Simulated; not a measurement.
In HSE06 (plane waves, PAW), MgS in the rock salt structure (Fm-3m) relaxes to a = 5.194 Å. Mg has 6 nearest neighbours from 2.60 Å (octahedral); S has 6 nearest neighbours from 2.60 Å (octahedral).

It is gapped at this level: 3.81 eV (indirect). The valence maximum lies at Γ and the conduction minimum at F (3 equivalent valleys).

The bulk modulus is 80.0 GPa. Bader charges are Mg +1.70, S -1.70 e.

Measured, for comparison: a (Å) 5.188 [static lattice; 0 K; as given in Tamar Goldzak, Xiao Wang, Hong-Zhou Ye et al., The Journal of Chemical Physics (2022), arXiv:2208.04865] against 5.194; B₀ (GPa) 81.0 [static lattice; 0 K; as given in Tamar Goldzak, Xiao Wang, Hong-Zhou Ye et al., The Journal of Chemical Physics (2022), arXiv:2208.04865] against 80.0. The calculation is for a static lattice.

Symmetry was held in the HSE06 relaxation. The hybrid was solved on a coarse mesh, the path and, where they were found, the r²SCAN edge points; its band edges are the extreme levels among these. Point labels and valley counts follow the cell and symmetry of the run, lower than the named group.

Potentials: the later of the program's two PAW sets.
